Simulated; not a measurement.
## Cohesive energy of some cubic halides

Method: revPBE (PAW). References are measured values corrected to a static lattice. The table is a random draw of 6 from 10 solids with such references.

Values in eV/atom.

```tsv
solid	reference	revPBE	error (eV/atom)
CsCl-type CsCl	3.33	2.84	-0.49
fluorite BaF2	5.36	5.02	-0.34
rock-salt NaF	3.97	3.63	-0.34
rock-salt RbCl	3.32	2.93	-0.39
rock-salt AgCl	2.78	2.11	-0.67
rock-salt KF	3.85	3.52	-0.33
```

Over these 6 solids the mean error is -0.43 eV/atom, the mean absolute error 0.43 eV/atom (median 0.37 eV/atom), and the worst case rock-salt AgCl at -0.67 eV/atom; the value is below the reference in 6 of 6 cases. Over all 10, from unrounded values, the mean error is -0.43 eV/atom and the mean absolute error 0.43 eV/atom (median 0.40 eV/atom). Caveats on values not shown: the cell is over a tenth larger than the published one: the level's own overestimate first of all, though another phase or state, or a fault of the published cell, is possible (1).

All these references are brought to a static lattice.

Spin–orbit coupling is left out, also for the solids with elements from indium on (CsCl-type CsCl, fluorite BaF2); its size isn't shown.

Differences are worked out from the printed values.

Free atoms are spin-polarised, in the lowest state found; at levels without +SOC their spin–orbit coupling is left out. Each level is taken at its own relaxed cell. Caveats: the cell is over a tenth larger than the published one: the level's own overestimate first of all, though another phase or state, or a fault of the published cell, is possible (CsCl-type CsCl, rock-salt NaF, rock-salt RbCl, rock-salt KF). The program's density-functional and Hartree–Fock values are scalar-relativistic unless marked +SOC, with PAW data made under PBE.

The program's runs of these crystals have no spin polarisation.

Not in this set, of the halides with a reference value in our tables and a result at some level: 9 for no value at revPBE (not run, a failed fit, an unstable or unbound cell, or a value held back for tests); 7 for the spin–orbit terms of free Br, In, Sn, Te, I and atoms past barium, a cut that leaves lighter open-shell atoms' terms in the errors; 2 for sources at odds. These can be a level's best or worst cases. At least 7 more with a reference value are held back for tests. Solids without a released value at any level aren't counted. Layered and molecular crystals are counted apart.

References as tabulated in Mejia-Rodriguez and Trickey (2018), arXiv:1807.09216; Doll and Stoll (1998), arXiv:cond-mat/9801031; Doll and Stoll (1997), arXiv:cond-mat/9707218. Worked out here from the CRC Handbook's enthalpies at 298 K, with a Debye model for the thermal and zero-point parts: CsCl, BaF2, AgCl.
